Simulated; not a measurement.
B20 (FeSi-type) RuSi

Computed with RPBE (plane waves, PAW).

Settings: plane-wave cutoff 520 eV, 8×8×8 k mesh, Fermi–Dirac smearing 0.01 eV, no spin polarisation, scalar-relativistic PAW data made under PBE.

Cell: measured lattice: a = 4.706 Å, b = 4.706 Å, c = 4.706 Å, α = 90.00°, β = 90.00°, γ = 90.00°.

```yaml
band_gap: 0.23 eV
smallest_direct_gap_on_the_k_points_sampled: 0.34 eV
"Γ–Γ gap": 1.36 eV
```

Measured, for comparison: band gap 0.28 ± 0.03 eV (temperature not stated, not corrected to a static lattice, resistivity; middle of the range; as tabulated in Tomczak (2018), arXiv:1802.07220).

Note: cell and atoms aren't relaxed at this level (largest force component 0.07 eV/Å, pressure 7.8 GPa).

Spin–orbit coupling is not included.

The result took around 80 core-seconds (rough).
